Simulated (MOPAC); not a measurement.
A run for MOPAC: PM7 on N2, a point of a bond scan (R = 1.091 Å).

```
PM7 1SCF PRECISE CHARGE=0 THREADS=1
N2

N     -0.00000000 1    -0.00000000 1    -0.54544860 1
N      0.00000000 1     0.00000000 1     0.54544860 1
```

It printed:

```
*******************************************************************************
 **                                                                           **
 **                              MOPAC v23.2.5                                **
 **                                                                           **
 *******************************************************************************
 ** MOPAC's Digital Object Identifier: https://doi.org/10.5281/zenodo.6511958 **
 **                                                                           **
 ** Please cite the open-source release paper for use of this MOPAC version:  **
 ** J. E. Moussa and J. J. P. Stewart (2026)                                  **
 ** MOPAC: An open-source semiempirical molecular orbital program             **
 ** J. Open Source Softw., 11(119), 8025, https://doi.org/10.21105/joss.08025 **
 *******************************************************************************

                              PM7 CALCULATION RESULTS

 *******************************************************************************
 *  PM7        - The PM7 Hamiltonian to be used
 *
 *
 *
 *                 CHARGE ON SYSTEM = 0
 *
 *
 *
 *  PRECISE    - TIGHTER CRITERIA TO BE USED
 *  1SCF       - DO 1 SCF AND THEN STOP
 *  THREADS=1  - MULTI-THREADING NOT USED
 *  T=         - A TIME OF 172800.0 SECONDS REQUESTED
 *  DUMP=N     - RESTART FILE WRITTEN EVERY 7200.0 SECONDS REQUESTED
 *******************************************************************************
PM7 1SCF PRECISE CHARGE=0 THREADS=1
 N2

   ATOM   CHEMICAL          X               Y               Z
  NUMBER   SYMBOL      (ANGSTROMS)     (ANGSTROMS)     (ANGSTROMS)

     1       N         -0.00000000  *  -0.00000000  *  -0.54544860  *
     2       N          0.00000000  *   0.00000000  *   0.54544860  *



          CARTESIAN COORDINATES

    NO.       ATOM           X           Y           Z

     1         N         -0.0000     -0.0000     -0.5454
     2         N          0.0000      0.0000      0.5454

 General Reference for PM7:
 "Optimization of Parameters for Semiempirical Methods VI: More Modifications to the
 NDDO Approximations and Re-optimization of Parameters", J. J. P. Stewart, J. Mol. Mod., 1:32, 19 (2013)
 https://link.springer.com/article/10.1007/s00894-012-1667-x

           Empirical Formula: N2  =     2 atoms



      MOLECULAR POINT GROUP   :   D*h


      RHF CALCULATION, NO. OF DOUBLY OCCUPIED LEVELS = 5


 -------------------------------------------------------------------------------
 PM7 1SCF PRECISE CHARGE=0 THREADS=1
 N2



     1SCF WAS SPECIFIED, SO BFGS WAS NOT USED
     SCF FIELD WAS ACHIEVED


                              PM7 CALCULATION
                                                       MOPAC v23.2.5 Linux




          FINAL HEAT OF FORMATION =         34.60196 KCAL/MOL =     144.77461 KJ/MOL


          COSMO AREA              =         54.67 SQUARE ANGSTROMS
          COSMO VOLUME            =         36.88 CUBIC ANGSTROMS

          IONIZATION POTENTIAL    =         13.495189 EV
          HOMO LUMO ENERGIES (EV) =        -13.495  0.112
          NO. OF FILLED LEVELS    =          5
          MOLECULAR WEIGHT        =         28.0134         POINT GROUP:  D*h

          MOLECULAR DIMENSIONS (Angstroms)

            Atom       Atom       Distance
            N     2    N     1     1.09090
            N     2    N     1     0.00000
            N     1    N     2     0.00000


          SCF CALCULATIONS        =          1





   ATOM   CHEMICAL          X               Y               Z
  NUMBER   SYMBOL      (ANGSTROMS)     (ANGSTROMS)     (ANGSTROMS)

     1       N         -0.00000000  *  -0.00000000  *  -0.54544860  *
     2       N          0.00000000  *   0.00000000  *   0.54544860  *

                             CARTESIAN COORDINATES

   1    N       -0.000000000    -0.000000000    -0.545448600
   2    N        0.000000000     0.000000000     0.545448600


           Empirical Formula: N2  =     2 atoms



      MOLECULAR POINT GROUP   :   D*h


                  EIGENVALUES
 -43.18072 -21.89109 -16.77827 -16.77827 -13.49519   0.11218   0.11218   3.75456


              NET ATOMIC CHARGES AND DIPOLE CONTRIBUTIONS

  ATOM NO.   TYPE          CHARGE      No. of ELECS.   s-Pop       p-Pop
    1          N          -0.000000        5.0000     1.82614     3.17386
    2          N           0.000000        5.0000     1.82614     3.17386
 DIPOLE           X         Y         Z       TOTAL
 POINT-CHG.     0.000     0.000     0.000     0.000
 HYBRID         0.000    -0.000    -0.000     0.000
 SUM            0.000    -0.000     0.000     0.000


          ATOMIC ORBITAL ELECTRON POPULATIONS

     Atom    s        px        py        pz
    1  N   1.82614   1.00000   1.00000   1.17386
    2  N   1.82614   1.00000   1.00000   1.17386

 **********************
 *                    *
 * JOB ENDED NORMALLY *
 *                    *
 **********************




 == MOPAC DONE ==
```

The run finished.

Cost: around 0.020 core-seconds (rough).
